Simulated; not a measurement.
# CH₃Al (quintet): one geometry, many settings

What do other methods and options give for CH₃Al (quintet) at this geometry, and how long do they take?

The runs use an electronic-structure code, Gaussian basis; the settings change from run to run.

29 further runs of the same task are left out: 6 for a known fault of the program, 7 that didn't finish, 16 set aside as unsound or not needed. Runs told in other sessions of the task aren't counted.

## 1. The system

The geometry is a PBE0/def2-TZVP stationary point (not a proven minimum) of the parent state, kept for this charge and spin.

5 atoms, charge 0, spin multiplicity 5.

Atoms are counted from 1 here; the program's logs count them from 0.

Bond lengths: Al1–C2 2.001 Å, C2–H3 1.094 Å, C2–H4 1.089 Å, C2–H5 1.089 Å. Angles: Al1–C2–H3 105.2°, Al1–C2–H4 110.8°, Al1–C2–H5 110.8°, H3–C2–H4 109.3°, H3–C2–H5 109.3°, H4–C2–H5 111.3°.

## 2. CCSD(T) on UHF/cc-pVDZ

Contents of in.yaml:

```yaml
crystal:
  periodic: [false, false, false]
  atoms:
    - {symbol: Al, position_ang: [0.000864, 0.000000, 0.741532]}
    - {symbol: C, position_ang: [0.005120, 0.000000, -1.259674]}
    - {symbol: H, position_ang: [-1.050665, -0.000005, -1.547975]}
    - {symbol: H, position_ang: [0.483252, 0.899581, -1.645861]}
    - {symbol: H, position_ang: [0.483261, -0.899577, -1.645861]}
basis:
  gaussian: {orbitals: cc-pVDZ}
magnetization: {spin_polarized: true, initial_magnetization: 4}
correlation: {method: ccsd_t, electrons: outside_noble_gas, diis_vectors: 12}
```

Started as:

```
$ dft run in.yaml --threads 1 --pin off --events-out ev --progress --plain --max-ram 2393MiB
```

The program printed:

```text
Functional definition: HF
  name "HF"
  cite "Fock, Z. Phys. 61, 126 (1930) doi:10.1007/BF01340294"
  parent pbe
  exchange = exact_x
  correlation = 0
442 factors; integrals over basis functions are off by at most 1.0e-3 eV
mean field evaluation 1: about -7653.2509 eV, gradient 1.1e1 eV
mean field evaluation 2: about -7653.3022 eV, gradient 1.1e1 eV
mean field evaluation 4: about -7654.6302 eV, gradient 8.4e-1 eV
mean field evaluation 8: about -7654.6531 eV, gradient 2.9e-3 eV
mean field evaluation 16: about -7654.5434 eV, gradient 8.3e-1 eV
mean field evaluation 32: about -7651.6835 eV, gradient 3.1e-2 eV
mean field evaluation 64: about -7651.6832 eV, gradient 9.5e-2 eV
mean field -7654.65307031 eV, -281.3033118236 hartree, gradient 3.8e-6 eV, S^2 6.005527; 2 other end points of the search recorded, 0 dependent functions left out
determinant -7654.65307031 eV, -281.3033118236 hartree, with singles and doubles -7659.29843958 eV, -281.4740259954 hartree
determinant -7651.68351396 eV, -281.1941826407 hartree, with singles and doubles -7656.40115948 eV, -281.3675529157 hartree
determinant -7651.64533767 eV, -281.1927796877 hartree, with singles and doubles -7656.36561042 eV, -281.3662465118 hartree
6 core orbitals not correlated: weight in the atoms' cores, before any rotation towards them, 1.000 or more for the frozen orbitals, at most 0.000 for the correlated occupied ones
reference -7654.65307031 eV, -281.3033118236 hartree; 7, 3 occupied and 34, 38 virtual orbitals, 442 factors
second order -3.90572481 eV of doubles, -0.00000000 eV of singles
cycle   1  -4.64537595 eV  change   -6.7e-6 eV  update   2.0e-4
cycle   2  -4.64540137 eV  change   -2.5e-5 eV  update   1.3e-4
cycle   3  -4.64540736 eV  change   -6.0e-6 eV  update   5.1e-5
cycle   4  -4.64540881 eV  change   -1.5e-6 eV  update   3.0e-5
cycle   5  -4.64542352 eV  change   -1.5e-5 eV  update   1.4e-5
cycle   6  -4.64542604 eV  change   -2.5e-6 eV  update   6.4e-6
perturbative correction -0.09457576 eV, -0.0034755949 hartree
Total energy: -7659.39307211 eV, -281.4775036768 hartree
```

It took 2.3 s on 1 thread of Arm Neoverse V1, shared host.

From the report: ⟨S²⟩ of the determinant 6.006 (pure quintet: 6.00); correlation -4.7400 eV; T1 0.009; largest double amplitude 0.05.

## 3. CCSD on ROHF/STO-3G

in.yaml, as its differences from that of step 2:

```diff
@@ -9,4 +9,4 @@
 basis:
-  gaussian: {orbitals: cc-pVDZ}
-magnetization: {spin_polarized: true, initial_magnetization: 4}
-correlation: {method: ccsd_t, electrons: outside_noble_gas, diis_vectors: 12}
+  gaussian: {orbitals: STO-3G}
+magnetization: {spin_polarized: false, initial_magnetization: 4}
+correlation: {method: ccsd, electrons: outside_noble_gas}
```

Launched as before.

The program printed:

```text
Functional definition: HF
  name "HF"
  cite "Fock, Z. Phys. 61, 126 (1930) doi:10.1007/BF01340294"
  parent pbe
  exchange = exact_x
  correlation = 0
199 factors; integrals over basis functions are off by at most 7.6e-5 eV
mean field evaluation 1: about -7556.3250 eV, gradient 1.1e1 eV
mean field evaluation 2: about -7556.3679 eV, gradient 1.1e1 eV
mean field evaluation 4: about -7557.3773 eV, gradient 6.4e-1 eV
mean field evaluation 8: about -7557.3802 eV, gradient 8.0e-7 eV
mean field evaluation 16: about -7557.3802 eV, gradient 1.9e-6 eV
mean field -7557.38021276 eV, -277.7286002427 hartree, gradient 1.9e-6 eV, S^2 6.000000; 0 other end points of the search recorded, 0 dependent functions left out
6 core orbitals not correlated: weight in the atoms' cores, before any rotation towards them, 1.000 or more for the frozen orbitals, at most 0.000 for the correlated occupied ones
reference -7557.38021276 eV, -277.7286002427 hartree; 7, 3 occupied and 4, 8 virtual orbitals, 199 factors
second order -1.21430141 eV of doubles, -0.01114283 eV of singles
cycle   1  -1.57083340 eV  change   -3.4e-1 eV  update   4.3e-2
cycle   2  -1.75431451 eV  change   -1.8e-1 eV  update   1.8e-2
cycle   3  -1.76520161 eV  change   -1.1e-2 eV  update   4.9e-3
cycle   4  -1.76823617 eV  change   -3.0e-3 eV  update   1.8e-3
cycle   5  -1.76790587 eV  change    3.3e-4 eV  update   4.2e-4
cycle   6  -1.76824525 eV  change   -3.4e-4 eV  update   7.4e-5
cycle   7  -1.76816702 eV  change    7.8e-5 eV  update   2.2e-5
cycle   8  -1.76819447 eV  change   -2.7e-5 eV  update   9.1e-6
cycle   9  -1.76818697 eV  change    7.5e-6 eV  update   2.8e-6
Total energy: -7559.14839974 eV, -277.7935799155 hartree
```

Run time: 0.24 s. Hardware: 1 thread of Arm Neoverse V1, shared host.

From the report: correlation -1.7682 eV; T1 0.008; largest double amplitude 0.06.

## 4. BCCD on UHF/6-31G

in.yaml, as its differences from that of step 3:

```diff
@@ -9,4 +9,5 @@
 basis:
-  gaussian: {orbitals: STO-3G}
-magnetization: {spin_polarized: false, initial_magnetization: 4}
-correlation: {method: ccsd, electrons: outside_noble_gas}
+  gaussian: {orbitals: 6-31G}
+magnetization: {spin_polarized: true, initial_magnetization: 4}
+correlation: {method: bccd, electrons: outside_noble_gas}
+output: {forces: true}
```

Launched as before.

The program printed:

```text
Functional definition: HF
  name "HF"
  cite "Fock, Z. Phys. 61, 126 (1930) doi:10.1007/BF01340294"
  parent pbe
  exchange = exact_x
  correlation = 0
361 factors; integrals over basis functions are off by at most 2.2e-4 eV
mean field evaluation 1: about -7652.4147 eV, gradient 9.7e0 eV
mean field evaluation 2: about -7652.4187 eV, gradient 9.7e0 eV
mean field evaluation 4: about -7653.5438 eV, gradient 7.7e-1 eV
mean field evaluation 8: about -7653.5634 eV, gradient 3.5e-3 eV
mean field evaluation 16: about -7653.5340 eV, gradient 1.8e-1 eV
mean field evaluation 32: about -7650.4640 eV, gradient 1.1e0 eV
mean field evaluation 64: about -7650.5007 eV, gradient 1.6e-1 eV
mean field -7653.56335997 eV, -281.2632657075 hartree, gradient 8.3e-6 eV, S^2 6.004507; 2 other end points of the search recorded, 0 dependent functions left out
determinant -7653.56335997 eV, -281.2632657075 hartree, with singles and doubles -7656.34538414 eV, -281.3655032099 hartree
determinant -7650.51776424 eV, -281.1513421285 hartree, with singles and doubles -7653.38209047 eV, -281.2566041761 hartree
determinant -7650.48673048 eV, -281.1502016591 hartree, with singles and doubles -7653.35076319 eV, -281.2554529197 hartree
6 core orbitals not correlated: weight in the atoms' cores, before any rotation towards them, 1.000 or more for the frozen orbitals, at most 0.000 for the correlated occupied ones
reference -7653.56335997 eV, -281.2632657075 hartree; 7, 3 occupied and 15, 19 virtual orbitals, 361 factors
second order -2.25202613 eV of doubles, -0.00000000 eV of singles
cycle   1  -2.78114297 eV  change    8.8e-4 eV  update   7.8e-4
cycle   2  -2.78107789 eV  change    6.5e-5 eV  update   3.6e-4
cycle   3  -2.78114306 eV  change   -6.5e-5 eV  update   1.4e-4
cycle   4  -2.78117682 eV  change   -3.4e-5 eV  update   4.6e-5
cycle   5  -2.78117926 eV  change   -2.4e-6 eV  update   1.6e-5
cycle   6  -2.78118729 eV  change   -8.0e-6 eV  update   8.8e-6
cycle   7  -2.78118882 eV  change   -1.5e-6 eV  update   3.4e-6
cycle   8  -2.78118747 eV  change    1.3e-6 eV  update   1.5e-6
the calculation of the forces begins
Total energy: -7656.34454744 eV, -281.3654724619 hartree
Atom 0 at     0.000864     0.000000     0.741532 Å, force    -0.003920     0.000000     4.322599 eV/Å
Atom 1 at     0.005120     0.000000    -1.259674 Å, force    -0.418858    -0.000002    -6.348644 eV/Å
Atom 2 at    -1.050665    -0.000005    -1.547975 Å, force    -0.512584    -0.000002     0.763808 eV/Å
Atom 3 at     0.483252     0.899581    -1.645861 Å, force     0.467679     0.471965     0.631119 eV/Å
Atom 4 at     0.483261    -0.899577    -1.645861 Å, force     0.467683    -0.471961     0.631119 eV/Å
Dipole moment:    -0.017848    -0.000000    -0.911449 e Å
```

It took 1.2 s on 1 thread of Arm Neoverse V1, shared host.

From the report: ⟨S²⟩ of the determinant 6.005 (pure quintet: 6.00); correlation -2.7812 eV; largest double amplitude 0.03.

## 5. BCCD(T) on UHF/STO-3G

in.yaml, as its differences from that of step 4:

```diff
@@ -9,5 +9,5 @@
 basis:
-  gaussian: {orbitals: 6-31G}
+  gaussian: {orbitals: STO-3G}
 magnetization: {spin_polarized: true, initial_magnetization: 4}
-correlation: {method: bccd, electrons: outside_noble_gas}
+correlation: {method: bccd_t, electrons: outside_noble_gas}
 output: {forces: true}
```

Same command.

The program printed:

```text
Functional definition: HF
  name "HF"
  cite "Fock, Z. Phys. 61, 126 (1930) doi:10.1007/BF01340294"
  parent pbe
  exchange = exact_x
  correlation = 0
199 factors; integrals over basis functions are off by at most 7.6e-5 eV
mean field evaluation 1: about -7556.3163 eV, gradient 9.5e0 eV
mean field evaluation 2: about -7556.3612 eV, gradient 9.5e0 eV
mean field evaluation 4: about -7557.3939 eV, gradient 8.7e-1 eV
mean field evaluation 8: about -7557.4099 eV, gradient 8.8e-3 eV
mean field evaluation 16: about -7557.3695 eV, gradient 3.9e-1 eV
mean field -7557.40993182 eV, -277.7296923981 hartree, gradient 1.7e-6 eV, S^2 6.004209; 0 other end points of the search recorded, 0 dependent functions left out
6 core orbitals not correlated: weight in the atoms' cores, before any rotation towards them, 1.000 or more for the frozen orbitals, at most 0.000 for the correlated occupied ones
reference -7557.40993182 eV, -277.7296923981 hartree; 7, 3 occupied and 4, 8 virtual orbitals, 199 factors
second order -1.20880187 eV of doubles, -0.00000000 eV of singles
cycle   1  -1.54676570 eV  change   -3.4e-1 eV  update   4.2e-2
cycle   2  -1.72396267 eV  change   -1.8e-1 eV  update   1.8e-2
cycle   3  -1.73618695 eV  change   -1.2e-2 eV  update   5.3e-3
cycle   4  -1.73937497 eV  change   -3.2e-3 eV  update   1.8e-3
cycle   5  -1.73889422 eV  change    4.8e-4 eV  update   3.5e-4
cycle   6  -1.73916494 eV  change   -2.7e-4 eV  update   8.2e-5
cycle   7  -1.73913409 eV  change    3.1e-5 eV  update   2.7e-5
cycle   8  -1.73913324 eV  change    8.4e-7 eV  update   1.0e-5
cycle   9  -1.73913844 eV  change   -5.2e-6 eV  update   3.1e-6
cycle  10  -1.73913617 eV  change    2.3e-6 eV  update   1.1e-6
perturbative correction -0.00610754 eV, -0.0002244480 hartree
the calculation of the forces begins
Total energy: -7559.15517554 eV, -277.7938289215 hartree
Atom 0 at     0.000864     0.000000     0.741532 Å, force     0.042267     0.000000     3.794093 eV/Å
Atom 1 at     0.005120     0.000000    -1.259674 Å, force    -0.518741    -0.000003    -4.178315 eV/Å
Atom 2 at    -1.050665    -0.000005    -1.547975 Å, force    -1.002648    -0.000005     0.238037 eV/Å
Atom 3 at     0.483252     0.899581    -1.645861 Å, force     0.739556     0.997380     0.073093 eV/Å
Atom 4 at     0.483261    -0.899577    -1.645861 Å, force     0.739566    -0.997373     0.073093 eV/Å
Dipole moment:    -0.007335    -0.000000    -0.473472 e Å
```

Wall time 0.39 s (1 thread of Arm Neoverse V1, shared host).

From the report: ⟨S²⟩ of the determinant 6.004 (pure quintet: 6.00); correlation -1.7452 eV; largest double amplitude 0.06.

## 6. HF (UHF)/def2-mTZVP

in.yaml, as its differences from that of step 5:

```diff
@@ -9,5 +9,5 @@
 basis:
-  gaussian: {orbitals: STO-3G}
+  gaussian: {orbitals: def2-mTZVP, point_charges: [{charge: -1.00, position_ang: [5.313, -0.825, 0.884]}]}
 magnetization: {spin_polarized: true, initial_magnetization: 4}
-correlation: {method: bccd_t, electrons: outside_noble_gas}
-output: {forces: true}
+hamiltonian: {xc: hf, pseudopotentials: {relativity: none}}
+output: {orbitals: {seedname: orbitals}}
```

The command is unchanged.

The program printed:

```text
Functional definition: HF
  name "HF"
  cite "Fock, Z. Phys. 61, 126 (1930) doi:10.1007/BF01340294"
  parent pbe
  exchange = exact_x
  correlation = 0
476 factors; integrals over basis functions are off by at most 1.1e-3 eV
mean field evaluation 1: about -7652.6518 eV, gradient 1.3e1 eV
mean field evaluation 2: about -7652.7748 eV, gradient 1.3e1 eV
mean field evaluation 4: about -7654.7002 eV, gradient 1.7e0 eV
mean field evaluation 8: about -7654.7915 eV, gradient 3.4e-1 eV
mean field evaluation 16: about -7652.8189 eV, gradient 6.9e0 eV
mean field -7654.79816829 eV, -281.3086440762 hartree, gradient 8.9e-5 eV, S^2 6.005483; 0 other end points of the search recorded, 0 dependent functions left out
reference -7654.79816829 eV, -281.3086440762 hartree; 13, 9 occupied and 37, 41 virtual orbitals, 476 factors
Total energy: -7654.79816829 eV, -281.3086440762 hartree
```

Run time: 0.39 s. Hardware: 1 thread of Arm Neoverse V1, shared host.

From the report: ⟨S²⟩ of the determinant 6.005 (pure quintet: 6.00).

[end of part 1 of 2]
